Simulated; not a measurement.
With the unnamed program at the LDA level (PAW), BaS in the rock salt structure (Fm-3m) relaxes to a = 6.271 Å. Ba has 6 nearest neighbours from 3.14 Å (octahedral); S has 6 nearest neighbours from 3.14 Å (octahedral). Against the elements it lies at -2.19 eV/atom, with no fitted shifts.

The Kohn–Sham gap is 1.91 eV (indirect). The valence maximum lies at Γ and the conduction minimum at X (3 equivalent valleys). The electron mass is 0.31, 0.31, 1.3 mₑ (principal values).

The bulk modulus is 50.8 GPa. The relaxed-ion elastic constants in GPa are C11 = 116, C12 = 18.3, C44 = 18.3. The elastic constants imply a Debye temperature near 259 K. Perturbation theory gives ε∞ = 5.13. Letting the ions move raises it to ε0 = 14.4. Born charges are Ba +2.63, S -2.63 e. The phonon dispersion is stable (no imaginary branch). Without the LO–TO term the highest mode at Γ lies at 151 cm⁻¹.

Measured, for comparison: gap (eV) 3.88 [optical gap; below room temperature; 113 K; as given in M J Lucero, T M Henderson, G E Scuseria, Journal of Physics Condensed Matter (2012), arXiv:1111.4515] against 1.91 (no spin–orbit coupling); a (Å) 6.389 [room temperature; as given in M J Lucero, T M Henderson, G E Scuseria, Journal of Physics Condensed Matter (2012), arXiv:1111.4515] against 6.271; ω_TO (cm⁻¹) 150 [temperature not stated; as given in S. C. Rakesh Roshan, N. Yedukondalu, Rajmohan Muthaiah et al., ACS Applied Energy Materials (2021), arXiv:2110.13857] against 151. The calculation is for a static lattice.

The LDA relaxation kept the symmetry of its start. The references are the lowest solids computed at this level, not always the standard phases. Spin–orbit coupling is left out wherever it is not named.

Potentials: the later of the program's two PAW sets.
